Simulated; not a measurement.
InAs (zinc blende): measured values beside static-lattice DFT from the program (plane waves, PAW), each functional on its own relaxed cell.

Basis and source of the measured values:
- a, V: static lattice; 0 K; static lattice: zero-point anharmonic expansion removed; as given in Daniel Mejia-Rodriguez, S. B. Trickey, Physical review. B. (2018), arXiv:1807.09216
- B₀: static lattice; 0 K; 0 K value with the zero-point phonon effect removed; as given in Daniel Mejia-Rodriguez, S. B. Trickey, Physical review. B. (2018), arXiv:1807.09216
- gap: E0, Γ; static lattice; as given in arXiv:2302.06325
- G_Hill: temperature not stated; as given in Cormac Toher, Corey Oses, Jose J. Plata et al., Physical Review Materials (2017), arXiv:1611.05714
- C11, C44: temperature not stated; as given in arXiv:1811.08464
- C12: temperature not stated; as given in M. Råsander, M. A. Moram, The Journal of Chemical Physics (2015), arXiv:1505.02379
- ω_TO: room temperature; as given in arXiv:1704.04770
- ΔH_f: room temperature; 298 K; as given in Yubo Zhang, Daniil A. Kitchaev, Julia Yang et al., npj Computational Materials (2018), doi:10.1038/s41524-018-0065-z

```
quantity                           measured    LDA    PBE  PBEsol  r²SCAN
---------------------------------  --------  -----  -----  ------  ------
a (Å)                                 6.047  6.026  6.187   6.087   6.108
V (Å³/atom)                           27.64  27.35  29.60   28.20   28.48
B₀ (GPa)                               58.6   60.0   48.4    55.6    57.2
gap (eV)                               0.44   0.00   0.00    0.00    0.08
G_Hill (GPa)                           29.5   28.3      –    26.6    28.7
C11 (GPa)                              83.3   84.4      –    78.7    83.0
C12 (GPa)                              45.0   47.9      –    44.1    45.1
C44 (GPa)                              39.6   37.9      –    35.6    37.9
ω_TO (cm⁻¹)                             217    215      –     209     210
ΔH_f (eV/atom)                        -0.31  -0.21  -0.24   -0.20       –
gap with spin–orbit coupling (eV)      0.44      –   0.00    0.00    0.00
```

Errors where the measurement is reduced to the static lattice: a: LDA -0.4 %, PBE 2.3 %, PBEsol 0.7 %, r²SCAN 1.0 %; V: LDA -1.1 %, PBE 7.1 %, PBEsol 2.0 %, r²SCAN 3.0 %; B₀: LDA 2.4 %, PBE -17.4 %, PBEsol -5.2 %, r²SCAN -2.4 %; gap: LDA -100.0 %, PBE -100.0 %, PBEsol -100.0 %, r²SCAN -81.2 %.

Where the basis is not the static lattice, differences also hold thermal and zero-point effects, which the calculations leave out.

All cells were relaxed under the symmetry of their starts (and spin orders); stability against distortions was not tested throughout. Spin–orbit coupling is left out wherever it is not named.

Potentials: the earlier of the program's two PAW sets. The files were generated under PBE; for other functionals the program regenerates the frozen cores, and for LDA and PBEsol the local potential too.

The program is a plane-wave DFT code.

Formation energies count from the lowest solids of the elements computed at the same level, not from gases.
